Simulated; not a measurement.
In r²SCAN (plane waves, PAW), Sb₂S₃ in the orthorhombic phase (Pnma; Pearson symbol oP20) relaxes to a = 11.843 Å, b = 3.845 Å, c = 11.401 Å. S on 4c has 2 nearest neighbours from 2.54 Å (bent). Against the elements it lies at -0.30 eV/atom, with no fitted shifts.

It is gapped at this level: 1.56 eV (indirect).

Measured, for comparison: gap (eV) 1.73 [indirect, UV-vis, bulk at ambient condition; temperature not stated; as given in Phase transition mechanism and bandgap engineering of Sb2S3 at gigapascal pressures (2021), PMC9814834] against 1.56 (no spin–orbit coupling); ΔH_f (eV/atom) -0.42 [room temperature; 298 K; as given in Amanda Wang, Ryan Kingsbury, Matthew McDermott et al., Scientific Reports (2021), doi:10.1038/s41598-021-94550-5] against -0.30. The calculation is for a static lattice.

The cell was relaxed with r²SCAN under the symmetry of its start. A crystal of weakly bound chains computed without a dispersion correction: the cell and the soft elastic constants depend strongly on that. The references are the lowest solids computed at this level, not always the standard phases. Spin–orbit coupling is left out wherever it is not named.

Potentials: the later of the program's two PAW sets.
